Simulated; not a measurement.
## Bulk modulus B0 of some elemental metals

Method: PBEsol-D3(BJ) (PAW). References are measured values corrected to a static lattice.

Values in GPa.

```tsv
solid	reference	PBEsol-D3(BJ)	error (%)
fcc Cu	144	193	+34
fcc Ag	110 (104–111)	141	+28
body-centred tetragonal In	44.7†	52.8	+18.1
bcc Mo	265 (265–278)	297	+12.1
bcc W	312 (300–328)	339	+8.7
bcc Ba	9.34 (9.34–10.6)	9.71	+4.0
```

Over these 6 solids the mean error is +17.5 %, the mean absolute error 17.5 % (median 15.1 %), and the worst case fcc Cu at +34 %; the value is above the reference in 6 of 6 cases.

All these references are brought to a static lattice.

Spin–orbit coupling is left out, also for the solids with elements from indium on (body-centred tetragonal In, bcc W, bcc Ba); its size isn't shown.

† marks references with one source in our tables, § those from which another value on file, of any temperature, differs by over 15 %.

Brackets give the range of our sources, which can hold other temperatures.

Differences are worked out from the printed values.

Each level is taken at its own relaxed cell. The program's density-functional and Hartree–Fock values are scalar-relativistic unless marked +SOC, with PAW data made under PBE.

The program's runs of these crystals have no spin polarisation.

Not in this set, of the elemental metals with a reference value in our tables and a result at some level: 29 for no value at PBEsol-D3(BJ) (not run, a failed fit, an unstable or unbound cell, or a value held back for tests); 6 for sources at odds (hcp Be, fcc Ca, antiferromagnetic bcc Cr, bcc Rb, hcp Sc and 1 more); 3 for a reference at room or unstated temperature (double-hcp La, hcp Lu, white tin (β-Sn)). These can be a level's worst cases. Layered and molecular crystals are counted apart. The metals Ce to Yb are counted apart.

References as tabulated in Levämäki et al. (2014), arXiv:1402.3671; doi:10.1021/acs.jctc.3c00612; Mejia-Rodriguez and Trickey (2018), arXiv:1807.09216; Lejaeghere et al. (2013), arXiv:1204.2733.
